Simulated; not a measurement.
# CHAl (singlet): one geometry, many settings at angle Al1–C2–H3 = 134.6°, part 2 of 2

Gaussian basis; the settings change from run to run. Earlier steps stand in the parts before.

## (8) CCSDT(Q) on RHF/cc-pVDZ

in.yaml reads:

```yaml
crystal:
  periodic: [false, false, false]
  atoms:
    - {symbol: Al, position_ang: [0.000000, 0.033682, 0.621048]}
    - {symbol: C, position_ang: [0.000000, -0.124908, -1.222629]}
    - {symbol: H, position_ang: [0.000000, 0.586788, -2.055880]}
basis:
  gaussian: {orbitals: cc-pVDZ}
magnetization: {spin_polarized: false}
correlation: {method: ccsdt_q, electrons: valence}
```

Launch:

```sh
$ dft run in.yaml --threads 1 --pin off --events-out ev --progress --plain --max-ram 2393MiB
```

The program printed (excerpt; [...] marks lines left out):

```text
Functional definition: HF
  name "HF"
  cite "Fock, Z. Phys. 61, 126 (1930) doi:10.1007/BF01340294"
  parent pbe
[...]
675 factors; integrals over basis functions are off by at most 1.7e-7 eV
[...]
mean field -7624.23123915 eV, -280.1853301494 hartree, gradient 1.2e-6 eV, S^2 0.000000; 9 other end points of the search recorded, 0 dependent functions left out; unrestricted orbitals would lower it
determinant -7624.23123915 eV, -280.1853301494 hartree, with singles and doubles -7629.18153361 eV, -280.3672501152 hartree
determinant -7624.09713619 eV, -280.1804019563 hartree, with singles and doubles -7629.54607698 eV, -280.3806468370 hartree
determinant -7624.23123915 eV, -280.1853301494 hartree, with singles and doubles -7629.20259710 eV, -280.3680241842 hartree
determinant -7624.09713619 eV, -280.1804019563 hartree, with singles and doubles -7629.57261940 eV, -280.3816222528 hartree
[...]
unrestricted determinant -7625.68482373 eV, -280.2387483974 hartree, S^2 1.2122
6 core orbitals not correlated: weight in the atoms' cores, before any rotation towards them, 1.000 or more for the frozen orbitals, at most 0.000 for the correlated occupied ones
reference -7624.09713619 eV, -280.1804019563 hartree; 4, 4 occupied and 27, 27 virtual orbitals, 675 factors
second order -4.26411505 eV of doubles, -0.00000000 eV of singles
cycle   1  -4.84215493 eV  change   -5.8e-1 eV  update   1.2e-1
[...]
cycle  31  -5.90399386 eV  change   -8.2e-8 eV  update   1.7e-7
perturbative correction -0.07413886 eV, -0.0027245530 hartree
Total energy: -7630.07526891 eV, -280.4000942817 hartree
```

Wall time 5 s (1 thread of Arm Neoverse V1, shared host).

From the report: correlation -5.9781 eV; T1 0.117; largest double amplitude 0.23.

## (9) CCSDT(Q) on UHF/6-31G

Edit in.yaml of step 8 so:

```diff
@@ -7,4 +7,6 @@
 basis:
-  gaussian: {orbitals: cc-pVDZ}
-magnetization: {spin_polarized: false}
-correlation: {method: ccsdt_q, electrons: valence}
+  gaussian: {orbitals: 6-31G}
+magnetization: {spin_polarized: true, initial_magnetization: 0}
+correlation: {method: ccsdt_q, electrons: outside_noble_gas}
+accuracy: high
+scf: {omitted_lower_state_checks: [cluster_reference]}
```

Launched as before.

The program printed (excerpt; [...] marks lines left out):

```text
Functional definition: HF
  name "HF"
  cite "Fock, Z. Phys. 61, 126 (1930) doi:10.1007/BF01340294"
  parent pbe
[...]
535 factors; integrals over basis functions are off by at most 3.4e-9 eV
[...]
mean field -7624.39087161 eV, -280.1911965340 hartree, gradient 2.6e-8 eV, S^2 1.174934; 23 other end points of the search recorded, 0 dependent functions left out
6 core orbitals not correlated: weight in the atoms' cores, before any rotation towards them, 1.000 or more for the frozen orbitals, at most 0.000 for the correlated occupied ones
reference -7624.39087161 eV, -280.1911965340 hartree; 4, 4 occupied and 14, 14 virtual orbitals, 535 factors
second order -2.08251545 eV of doubles, -0.00000000 eV of singles
cycle   1  -2.50474438 eV  change   -4.2e-1 eV  update   8.6e-2
[...]
cycle  62  -3.56661151 eV  change  -3.2e-10 eV  update  3.5e-10
perturbative correction -0.03948713 eV, -0.0014511252 hartree
WARN: the results are in doubt because among natural orbitals full CI differs from the method by +0.823 eV
Total energy: -7627.99697025 eV, -280.3237182147 hartree
In doubt: among natural orbitals full CI differs from the method by +0.823 eV
Checks for a lower state left out: cluster_reference
```

It took 4 s on 1 thread of Arm Neoverse V1, shared host.

From the report: ⟨S²⟩ of the determinant 1.175 (pure singlet: 0.00); correlation -3.6061 eV; T1 0.050; largest double amplitude 0.34. The determinant is far from a pure spin state, so its energy mixes those of several spin states (harmless only where they are near-degenerate, as at dissociation). The program marks this result as in doubt; its last lines say why.

## (10) NEVPT2(4,7)/6-31G

in.yaml reads:

```yaml
crystal:
  periodic: [false, false, false]
  atoms:
    - {symbol: Al, position_ang: [0.000000, 0.033682, 0.621048]}
    - {symbol: C, position_ang: [0.000000, -0.124908, -1.222629]}
    - {symbol: H, position_ang: [0.000000, 0.586788, -2.055880]}
basis:
  gaussian: {orbitals: 6-31G, fitting: {mean_field: def2-universal-jkfit}}
correlation: {method: sc_nevpt2, electrons: outside_noble_gas, active_space: {window: {electrons: 4, orbitals: 7}}}
```

Launched as before.

The program printed (excerpt; [...] marks lines left out):

```text
Functional definition: HF
  name "HF"
  cite "Fock, Z. Phys. 61, 126 (1930) doi:10.1007/BF01340294"
  parent pbe
[...]
221 factors; integrals over basis functions are off by at most 4.5e-2 eV
[...]
mean field -7622.99395028 eV, -280.1398606221 hartree, gradient 1.1e-6 eV, S^2 0.000000; 9 other end points of the search recorded, 0 dependent functions left out; unrestricted orbitals would lower it
reference -7622.99395028 eV, -280.1398606221 hartree; 10, 10 occupied and 14, 14 virtual orbitals, 221 factors
state -7625.01606776 eV, -280.2141720686 hartree
state -7625.01606776 eV, -280.2141720686 hartree; corrected -7626.81093675 eV, -280.2801322875 hartree
Total energy: -7626.81093675 eV, -280.2801322875 hartree
```

It took 1.5 s on 1 thread of Arm Neoverse V1, shared host.

From the report: 225 determinants; active occupations 1.73, 1.72, 0.35, 0.17, 0.02, 0.01, 0.00.

## (11) All runs side by side

Where basis and cores are those of an earlier FCI/6-31G run (-7627.2467 eV), and the state is the same kind, the miss against it is given. † marks a result that the program doubts.

```tsv
level	correlated	functions	energy (eV)	from FCI (meV)	time
MP2 on UHF/STO-3G	outside noble gas	15	-7533.3442		0.3 s
MRCISD+Q(relaxed)(8,5)/STO-3G	all	15	-7533.4696		1.5 s
CCSDT(Q)/B/STO-3G (on PBE0 orbitals)	valence	15	-7533.3990		1.2 s
BCCD on UHF/6-31G †	outside noble gas	24	-7627.5474	-300.7	1.9 s
CASCI(4,3)/6-31G* (mean of several states)		36	-7622.4782		0.36 s
BCCD(T) on RHF/def2-SVP †	all	37	-7626.9847		4.6 s
CCSDT(Q) on RHF/cc-pVDZ	valence	37	-7630.0753		5 s
CCSDT(Q) on UHF/6-31G †	outside noble gas	24	-7627.9970	-750.3	4 s
NEVPT2(4,7)/6-31G	outside noble gas	24	-7626.8109	435.7	1.5 s
```

## (12) Results

What follows sums up all 2 parts.

| quantity | value |
| --- | --- |
| runs | 9 |
| quickest | MP2 on UHF/STO-3G, 0.3 s |
| slowest | CCSDT(Q) on RHF/cc-pVDZ, 5 s |

**Reading.** Total energies in different bases, with other cores or another treatment of relativity can't be set against each other. CCSDT(Q) on RHF/cc-pVDZ took 17 times as long as MP2 on UHF/STO-3G; the jobs differ in more than the method. Among the correlated runs with a miss given, it spans -750 to +436 meV.
